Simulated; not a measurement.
# MgF (doublet): correlated methods under varied settings at distance F1–Mg2 = 4.675 Å

Aim: run MgF (doublet) at one geometry under a spread of methods and options, and see what each costs and gives.

The runs use an electronic-structure code, Gaussian basis; the settings change from run to run.

28 further runs of the same task are left out: 14 for a known fault of the program, 9 that didn't finish, 5 set aside as unsound or not needed. Runs told in other sessions of the task aren't counted.

### Step 1. What is computed

The geometry derives from a PBE0/def2-TZVP stationary point (not a proven minimum). One bond is set to the value named and the two fragments are kept rigid.

2 atoms, charge 0, spin multiplicity 2.

Atoms are counted from 1 here; the program's logs count them from 0.

No contacts short enough for the rule that draws bonds.

### Step 2. CCSDT(Q)/B on ROHF/6-31G

Contents of in.yaml:

```yaml
crystal:
  periodic: [false, false, false]
  atoms:
    - {symbol: F, position_ang: [0.000000, 0.000000, 0.000000]}
    - {symbol: Mg, position_ang: [0.000000, 0.000000, 4.675000]}
basis:
  gaussian: {orbitals: 6-31G}
magnetization: {spin_polarized: false, initial_magnetization: 1}
correlation: {method: ccsdt_q_b, electrons: outside_noble_gas}
```

Command:

```sh
dft run in.yaml --threads 1 --pin off --events-out ev --progress --plain --max-ram 2393MiB
```

Output (excerpt; [...] marks lines left out):

```text
Functional definition: HF
  name "HF"
  cite "Fock, Z. Phys. 61, 126 (1930) doi:10.1007/BF01340294"
  parent pbe
[...]
358 factors; integrals over basis functions are off by at most 4.9e-8 eV
[...]
mean field -8134.99882272 eV, -298.9556926346 hartree, gradient 5.5e-6 eV, S^2 0.750000; 8 other end points of the search recorded, 0 dependent functions left out
[...]
determinant -8134.99882272 eV, -298.9556926346 hartree, with singles and doubles -8138.22012623 eV, -299.0740733551 hartree
determinant -8134.99324479 eV, -298.9554876494 hartree, with singles and doubles -8138.21265351 eV, -299.0737987379 hartree
determinant -8134.99882272 eV, -298.9556926346 hartree, with singles and doubles -8138.22022352 eV, -299.0740769305 hartree
determinant -8134.99324479 eV, -298.9554876494 hartree, with singles and doubles -8138.21278267 eV, -299.0738034844 hartree
6 core orbitals not correlated: weight in the atoms' cores, before any rotation towards them, 1.000 or more for the frozen orbitals, at most 0.000 for the correlated occupied ones
reference -8134.99882272 eV, -298.9556926346 hartree; 5, 4 occupied and 11, 12 virtual orbitals, 358 factors
second order -2.65707816 eV of doubles, -0.00977000 eV of singles
cycle   1  -3.00129218 eV  change   -3.3e-1 eV  update   7.6e-2
[...]
cycle  22  -3.23574591 eV  change   -1.8e-7 eV  update   8.8e-7
perturbative correction -0.00168668 eV, -0.0000619845 hartree
Total energy: -8138.23625531 eV, -299.0746660878 hartree
```

Run time: 3 s. Hardware: 1 thread of INTEL XEON PLATINUM 8581C at 2.30GHz, shared host.

From the report: correlation -3.2374 eV; T1 0.008; largest double amplitude 0.12.

### Step 3. MP2 on ROHF/6-31G

Edit in.yaml of step 2 so:

```diff
@@ -8,2 +8,2 @@
 magnetization: {spin_polarized: false, initial_magnetization: 1}
-correlation: {method: ccsdt_q_b, electrons: outside_noble_gas}
+correlation: {method: mp2, electrons: outside_noble_gas}
```

The command is unchanged.

Output (excerpt; [...] marks lines left out):

```text
Functional definition: HF
  name "HF"
  cite "Fock, Z. Phys. 61, 126 (1930) doi:10.1007/BF01340294"
  parent pbe
[...]
207 factors; integrals over basis functions are off by at most 3.6e-4 eV
[...]
mean field -8134.99880190 eV, -298.9556918697 hartree, gradient 5.5e-6 eV, S^2 0.750000; 7 other end points of the search recorded, 0 dependent functions left out
[...]
6 core orbitals not correlated: weight in the atoms' cores, before any rotation towards them, 1.000 or more for the frozen orbitals, at most 0.000 for the correlated occupied ones
reference -8134.99880190 eV, -298.9556918697 hartree; 5, 4 occupied and 11, 12 virtual orbitals, 207 factors
second order -2.65700928 eV of doubles, -0.00977000 eV of singles
Total energy: -8137.66558118 eV, -299.0536942006 hartree
```

Run time: 0.39 s. Hardware: 1 thread of INTEL XEON PLATINUM 8581C at 2.30GHz, shared host.

### Step 4. CCSD on ROHF/def2-SVPD

Edit in.yaml of step 3 so:

```diff
@@ -6,4 +6,4 @@
 basis:
-  gaussian: {orbitals: 6-31G}
+  gaussian: {orbitals: def2-SVPD}
 magnetization: {spin_polarized: false, initial_magnetization: 1}
-correlation: {method: mp2, electrons: outside_noble_gas}
+correlation: {method: ccsd, electrons: all}
```

Launched as before.

Output (excerpt; [...] marks lines left out):

```text
Functional definition: HF
  name "HF"
  cite "Fock, Z. Phys. 61, 126 (1930) doi:10.1007/BF01340294"
  parent pbe
[...]
376 factors; integrals over basis functions are off by at most 2.9e-4 eV
[...]
mean field -8131.32007155 eV, -298.8205010228 hartree, gradient 2.4e-6 eV, S^2 0.750000; 15 other end points of the search recorded, 0 dependent functions left out
[...]
determinant -8131.32007155 eV, -298.8205010228 hartree, with singles and doubles -8136.83115134 eV, -299.0230294696 hartree
determinant -8131.31773620 eV, -298.8204152001 hartree, with singles and doubles -8136.82644843 eV, -299.0228566408 hartree
determinant -8129.41667844 eV, -298.7505526162 hartree, with singles and doubles -8135.79535246 eV, -298.9849645628 hartree
determinant -8129.22364025 eV, -298.7434585933 hartree, with singles and doubles -8136.02363775 eV, -298.9933538922 hartree
determinant -8125.33988414 eV, -298.6007331890 hartree, with singles and doubles -8131.66829384 eV, -298.8332979558 hartree
determinant -8131.32007155 eV, -298.8205010228 hartree, with singles and doubles -8136.83420184 eV, -299.0231415732 hartree
determinant -8131.31773620 eV, -298.8204152001 hartree, with singles and doubles -8136.82655792 eV, -299.0228606644 hartree
reference -8131.32007155 eV, -298.8205010228 hartree; 11, 10 occupied and 33, 34 virtual orbitals, 376 factors
second order -4.79723776 eV of doubles, -0.08009223 eV of singles
cycle   1  -5.51412607 eV  change    4.2e-6 eV  update   4.8e-6
Total energy: -8136.83419762 eV, -299.0231414183 hartree
```

It took 5.5 s on 1 thread of INTEL XEON PLATINUM 8581C at 2.30GHz, shared host.

From the report: correlation -5.5141 eV; T1 0.013; largest double amplitude 0.07.

### Step 5. MRCISD+Q(relaxed)(1,6)/6-31G

Contents of in.yaml:

```yaml
crystal:
  periodic: [false, false, false]
  atoms:
    - {symbol: F, position_ang: [0.000000, 0.000000, 0.000000]}
    - {symbol: Mg, position_ang: [0.000000, 0.000000, 4.675000]}
basis:
  gaussian: {orbitals: 6-31G}
magnetization: {spin_polarized: false, initial_magnetization: 1}
correlation: {method: fic_mrcisd_q_relaxed, electrons: outside_noble_gas, active_space: {window: {electrons: 1, orbitals: 6}}}
```

The command is unchanged.

Output (excerpt; [...] marks lines left out):

```text
Functional definition: HF
  name "HF"
  cite "Fock, Z. Phys. 61, 126 (1930) doi:10.1007/BF01340294"
  parent pbe
[...]
207 factors; integrals over basis functions are off by at most 3.6e-4 eV
[...]
mean field -8134.99880190 eV, -298.9556918697 hartree, gradient 5.5e-6 eV, S^2 0.750000; 7 other end points of the search recorded, 0 dependent functions left out
reference -8134.99880190 eV, -298.9556918697 hartree; 11, 10 occupied and 11, 12 virtual orbitals, 207 factors
state -8134.99880190 eV, -298.9556918697 hartree
contracted CI cycle   1: correlation 0.00000000 eV, 0.0000000000 hartree, residual 1.70e1 eV
contracted CI cycle   2: correlation -2.84435927 eV, -0.1045282752 hartree, residual 2.56e0 eV
contracted CI cycle   3: correlation -3.00312666 eV, -0.1103628693 hartree, residual 7.87e-1 eV
contracted CI cycle   4: correlation -3.01687918 eV, -0.1108682651 hartree, residual 2.48e-1 eV
contracted CI cycle   5: correlation -3.01806000 eV, -0.1109116594 hartree, residual 6.36e-2 eV
contracted CI cycle   6: correlation -3.01813716 eV, -0.1109144947 hartree, residual 2.09e-2 eV
contracted CI cycle   7: correlation -3.01814860 eV, -0.1109149153 hartree, residual 8.13e-3 eV
contracted CI cycle   8: correlation -3.01814988 eV, -0.1109149624 hartree, residual 3.37e-3 eV
contracted CI cycle   9: correlation -3.01815008 eV, -0.1109149695 hartree, residual 8.65e-4 eV
state -8134.99880190 eV, -298.9556918697 hartree; corrected -8138.24452883 eV, -299.0749701343 hartree
WARN: 5 active orbitals are nearly empty or full. The corrections depend on them more than the energy does, and are more stable in an active space without them
Total energy: -8138.24452883 eV, -299.0749701343 hartree
```

Run time: 1.2 s. Hardware: 1 thread of INTEL XEON PLATINUM 8581C at 2.30GHz, shared host.

From the report: 3 determinants; active occupations 1.00, 0.00, 0.00, 0.00, 0.00, 0.00. The report marks this result as in doubt.

### Step 6. CCSDT(Q) on ROHF/def2-mTZVP

Contents of in.yaml:

```yaml
crystal:
  periodic: [false, false, false]
  atoms:
    - {symbol: F, position_ang: [0.000000, 0.000000, 0.000000]}
    - {symbol: Mg, position_ang: [0.000000, 0.000000, 4.675000]}
basis:
  gaussian: {orbitals: def2-mTZVP}
magnetization: {spin_polarized: false, initial_magnetization: 1}
correlation: {method: ccsdt_q, electrons: outside_noble_gas}
scf: {lower_state_search: full}
```

The command is unchanged.

Output (excerpt; [...] marks lines left out):

```text
Functional definition: HF
  name "HF"
  cite "Fock, Z. Phys. 61, 126 (1930) doi:10.1007/BF01340294"
  parent pbe
[...]
478 factors; integrals over basis functions are off by at most 3.4e-7 eV
[...]
mean field -8136.55783828 eV, -299.0129853997 hartree, gradient 4.9e-6 eV, S^2 0.750000; 14 other end points of the search recorded, 0 dependent functions left out
[...]
determinant -8136.55783828 eV, -299.0129853997 hartree, with singles and doubles -8141.54416975 eV, -299.1962297015 hartree
determinant -8136.55598735 eV, -299.0129173795 hartree, with singles and doubles -8141.54080926 eV, -299.1961062057 hartree
determinant -8134.10211266 eV, -298.9227391477 hartree, with singles and doubles -8139.89241230 eV, -299.1355287347 hartree
determinant -8134.07846859 eV, -298.9218702444 hartree, with singles and doubles -8140.31071816 eV, -299.1509011916 hartree
determinant -8136.55783828 eV, -299.0129853997 hartree, with singles and doubles -8141.54627638 eV, -299.1963071186 hartree
determinant -8136.55598735 eV, -299.0129173795 hartree, with singles and doubles -8141.54107053 eV, -299.1961158071 hartree
6 core orbitals not correlated: weight in the atoms' cores, before any rotation towards them, 1.000 or more for the frozen orbitals, at most 0.000 for the correlated occupied ones
reference -8136.55783828 eV, -299.0129853997 hartree; 5, 4 occupied and 22, 23 virtual orbitals, 478 factors
second order -4.40433140 eV of doubles, -0.06938135 eV of singles
cycle   1  -4.80288363 eV  change   -3.3e-1 eV  update   6.2e-2
[...]
cycle  18  -5.05201953 eV  change    4.7e-7 eV  update   9.1e-7
perturbative correction -0.00176731 eV, -0.0000649474 hartree
Total energy: -8141.61162512 eV, -299.1987086405 hartree
```

Run time: 6 s. Hardware: 1 thread of INTEL XEON PLATINUM 8581C at 2.30GHz, shared host.

From the report: correlation -5.0538 eV; T1 0.017; largest double amplitude 0.11.

### Step 7. CCSDT(Q)/B on ROHF/6-31G

Contents of in.yaml:

```yaml
crystal:
  periodic: [false, false, false]
  atoms:
    - {symbol: F, position_ang: [0.000000, 0.000000, 0.000000]}
    - {symbol: Mg, position_ang: [0.000000, 0.000000, 4.675000]}
basis:
  gaussian: {orbitals: 6-31G}
magnetization: {spin_polarized: false, initial_magnetization: 1}
correlation: {method: ccsdt_q_b, electrons: outside_noble_gas, diis_vectors: 1}
```

Launched as before.

Output (excerpt; [...] marks lines left out):

```text
Functional definition: HF
  name "HF"
  cite "Fock, Z. Phys. 61, 126 (1930) doi:10.1007/BF01340294"
  parent pbe
[...]
358 factors; integrals over basis functions are off by at most 4.9e-8 eV
[...]
mean field -8134.99882272 eV, -298.9556926346 hartree, gradient 5.5e-6 eV, S^2 0.750000; 8 other end points of the search recorded, 0 dependent functions left out
[...]
determinant -8134.99882272 eV, -298.9556926346 hartree, with singles and doubles -8138.22012623 eV, -299.0740733551 hartree
determinant -8134.99324479 eV, -298.9554876494 hartree, with singles and doubles -8138.21265351 eV, -299.0737987379 hartree
determinant -8134.99882272 eV, -298.9556926346 hartree, with singles and doubles -8138.22022352 eV, -299.0740769305 hartree
determinant -8134.99324479 eV, -298.9554876494 hartree, with singles and doubles -8138.21278267 eV, -299.0738034844 hartree
6 core orbitals not correlated: weight in the atoms' cores, before any rotation towards them, 1.000 or more for the frozen orbitals, at most 0.000 for the correlated occupied ones
reference -8134.99882272 eV, -298.9556926346 hartree; 5, 4 occupied and 11, 12 virtual orbitals, 358 factors
second order -2.65707816 eV of doubles, -0.00977000 eV of singles
cycle   1  -3.00129218 eV  change   -3.3e-1 eV  update   7.6e-2
[...]
cycle  60  -3.23574591 eV  change   -8.7e-9 eV  update   1.1e-6
perturbative correction -0.00168668 eV, -0.0000619845 hartree
Total energy: -8138.23625531 eV, -299.0746660879 hartree
```

It took 3.4 s on 1 thread of INTEL XEON PLATINUM 8581C at 2.30GHz, shared host.

From the report: correlation -3.2374 eV; T1 0.008; largest double amplitude 0.12.

### Step 8. MP2 on UHF/aug-cc-pVDZ

Contents of in.yaml:

```yaml
crystal:
  periodic: [false, false, false]
  atoms:
    - {symbol: F, position_ang: [0.000000, 0.000000, 0.000000]}
    - {symbol: Mg, position_ang: [0.000000, 0.000000, 4.675000]}
basis:
  gaussian: {orbitals: aug-cc-pVDZ}
magnetization: {spin_polarized: true, initial_magnetization: 1}
correlation: {method: mp2, electrons: valence}
output: {forces: true}
```

The command is unchanged.

Output (excerpt; [...] marks lines left out):

```text
Functional definition: HF
  name "HF"
  cite "Fock, Z. Phys. 61, 126 (1930) doi:10.1007/BF01340294"
  parent pbe
[...]
472 factors; integrals over basis functions are off by at most 5.2e-4 eV
[...]
mean field -8135.91590254 eV, -298.9893946964 hartree, gradient 2.7e-6 eV, S^2 0.754079; 14 other end points of the search recorded, 0 dependent functions left out
2 core orbitals not correlated: weight in the atoms' cores, before any rotation towards them, 1.000 or more for the frozen orbitals, at most 0.000 for the correlated occupied ones
reference -8135.91590254 eV, -298.9893946964 hartree; 9, 8 occupied and 39, 40 virtual orbitals, 472 factors
second order -4.91373990 eV of doubles, -0.00000000 eV of singles
[...]
Total energy: -8140.82964244 eV, -299.1699713071 hartree
Atom 0 at     0.000000     0.000000     0.000000 Å, force    -0.000000     0.000000     0.008305 eV/Å
Atom 1 at     0.000000     0.000000     4.675000 Å, force     0.000000    -0.000000    -0.008305 eV/Å
Dipole moment:     0.000000     0.000000     0.021057 e Å
```

Wall time 2.1 s (1 thread of INTEL XEON PLATINUM 8581C at 2.30GHz, shared host).

From the report: ⟨S²⟩ of the determinant 0.754 (pure doublet: 0.75).

### Step 9. BCCD on ROHF/6-31G

Contents of in.yaml:

```yaml
crystal:
  periodic: [false, false, false]
  atoms:
    - {symbol: F, position_ang: [0.000000, 0.000000, 0.000000]}
    - {symbol: Mg, position_ang: [0.000000, 0.000000, 4.675000]}
basis:
  gaussian: {orbitals: 6-31G}
magnetization: {spin_polarized: false, initial_magnetization: 1}
correlation: {method: bccd, electrons: all, diis_vectors: 2}
output: {forces: true}
```

Launched as before.

Output (excerpt; [...] marks lines left out):

```text
Functional definition: HF
  name "HF"
  cite "Fock, Z. Phys. 61, 126 (1930) doi:10.1007/BF01340294"
  parent pbe
[...]
207 factors; integrals over basis functions are off by at most 3.6e-4 eV
[...]
mean field -8134.99880190 eV, -298.9556918697 hartree, gradient 5.5e-6 eV, S^2 0.750000; 8 other end points of the search recorded, 0 dependent functions left out
[...]
determinant -8134.99880190 eV, -298.9556918697 hartree, with singles and doubles -8138.31543697 eV, -299.0775759602 hartree
determinant -8134.99322831 eV, -298.9554870439 hartree, with singles and doubles -8138.30798031 eV, -299.0773019331 hartree
determinant -8134.99880190 eV, -298.9556918697 hartree, with singles and doubles -8138.31553393 eV, -299.0775795237 hartree
determinant -8134.99322831 eV, -298.9554870439 hartree, with singles and doubles -8138.30812493 eV, -299.0773072477 hartree
reference -8134.99880190 eV, -298.9556918697 hartree; 11, 10 occupied and 11, 12 virtual orbitals, 207 factors
second order -2.76161765 eV of doubles, -0.01005454 eV of singles
cycle   1  -3.31522595 eV  change    1.5e-3 eV  update   2.6e-3
[...]
cycle  32  -3.31353498 eV  change    1.5e-9 eV  update   2.5e-9
[...]
the multipliers restart with 30 DIIS vectors
Total energy: -8138.31233688 eV, -299.0774620341 hartree
Atom 0 at     0.000000     0.000000     0.000000 Å, force     0.000000     0.000000     0.007591 eV/Å
Atom 1 at     0.000000     0.000000     4.675000 Å, force    -0.000000    -0.000000    -0.007591 eV/Å
Dipole moment:     0.000000    -0.000000    -0.018822 e Å
```

Run time: 7.5 s. Hardware: 1 thread of INTEL XEON PLATINUM 8581C at 2.30GHz, shared host.

From the report: correlation -3.3135 eV; largest double amplitude 0.12.

### Step 10. CCSD on ROHF/pcseg-2

Contents of in.yaml:

```yaml
crystal:
  periodic: [false, false, false]
  atoms:
    - {symbol: F, position_ang: [0.000000, 0.000000, 0.000000]}
    - {symbol: Mg, position_ang: [0.000000, 0.000000, 4.675000]}
basis:
  gaussian: {orbitals: pcseg-2}
magnetization: {spin_polarized: false, initial_magnetization: 1}
correlation: {method: ccsd, electrons: all}
scf: {lower_state_search: full}
```

Launched as before.

Output (excerpt; [...] marks lines left out):

```text
Functional definition: HF
  name "HF"
  cite "Fock, Z. Phys. 61, 126 (1930) doi:10.1007/BF01340294"
  parent pbe
[...]
344 factors; integrals over basis functions are off by at most 2.0e-3 eV
[...]
mean field -8136.35577463 eV, -299.0055596976 hartree, gradient 3.2e-6 eV, S^2 0.750000; 18 other end points of the search recorded, 0 dependent functions left out
[...]
determinant -8136.35577463 eV, -299.0055596976 hartree, with singles and doubles -8143.48379196 eV, -299.2675095029 hartree
determinant -8136.35387827 eV, -299.0054900078 hartree, with singles and doubles -8143.48044686 eV, -299.2673865728 hartree
determinant -8134.14122350 eV, -298.9241764447 hartree, with singles and doubles -8142.05336900 eV, -299.2149424288 hartree
determinant -8134.04417944 eV, -298.9206101414 hartree, with singles and doubles -8142.26418594 eV, -299.2226898085 hartree
determinant -8129.98359665 eV, -298.7713864762 hartree, with singles and doubles -8137.81571755 eV, -299.0592116103 hartree
determinant -8136.35577463 eV, -299.0055596976 hartree, with singles and doubles -8143.52456681 eV, -299.2690079511 hartree
determinant -8136.35387827 eV, -299.0054900078 hartree, with singles and doubles -8143.51906948 eV, -299.2688059279 hartree
reference -8136.35577463 eV, -299.0055596976 hartree; 11, 10 occupied and 38, 39 virtual orbitals, 344 factors
second order -6.42356147 eV of doubles, -0.09393183 eV of singles
cycle   1  -7.16879302 eV  change   -8.4e-7 eV  update   3.4e-6
Total energy: -8143.52456764 eV, -299.2690079817 hartree
```

Run time: 6 s. Hardware: 1 thread of INTEL XEON PLATINUM 8581C at 2.30GHz, shared host.

From the report: correlation -7.1688 eV; T1 0.011; largest double amplitude 0.13.

### Step 11. All runs side by side

Where basis and cores are those of an earlier FCI/6-31G run (-8138.2364 eV), and the records show the same count of frozen orbitals and kind of state, the miss against it is given; a blank cell means that this couldn't be shown. † marks a result that the program doubts.

| level | correlated | functions | energy (eV) | from FCI (meV) | time |
| --- | --- | --- | --- | --- | --- |
| CCSDT(Q)/B on ROHF/6-31G | outside noble gas | 22 | -8138.2363 | 0.1 | 3 s |
| MP2 on ROHF/6-31G | outside noble gas | 22 | -8137.6656 | 570.8 | 0.39 s |
| CCSD on ROHF/def2-SVPD | all | 44 | -8136.8342 |  | 5.5 s |
| MRCISD+Q(relaxed)(1,6)/6-31G † | outside noble gas | 22 | -8138.2445 | -8.1 | 1.2 s |
| CCSDT(Q) on ROHF/def2-mTZVP | outside noble gas | 33 | -8141.6116 |  | 6 s |
| CCSDT(Q)/B on ROHF/6-31G | outside noble gas | 22 | -8138.2363 | 0.1 | 3.4 s |
| MP2 on UHF/aug-cc-pVDZ | valence | 50 | -8140.8296 |  | 2.1 s |
| BCCD on ROHF/6-31G | all | 22 | -8138.3123 |  | 7.5 s |
| CCSD on ROHF/pcseg-2 | all | 49 | -8143.5246 |  | 6 s |

### Step 12. Summary of results

```
quantity                      value
    runs                          9
quickest  MP2 on ROHF/6-31G, 0.39 s
 slowest  BCCD on ROHF/6-31G, 7.5 s
```

In words: Total energies in different bases, with other cores or another treatment of relativity can't be set against each other. BCCD on ROHF/6-31G took 19 times as long as MP2 on ROHF/6-31G; the jobs differ in more than the method. Among the correlated runs with a miss given, it spans -8 to +571 meV.

Hardware used for the timed runs behind this: one thread of Intel Xeon Platinum 8581C. The machines were shared, and the program was a development build.
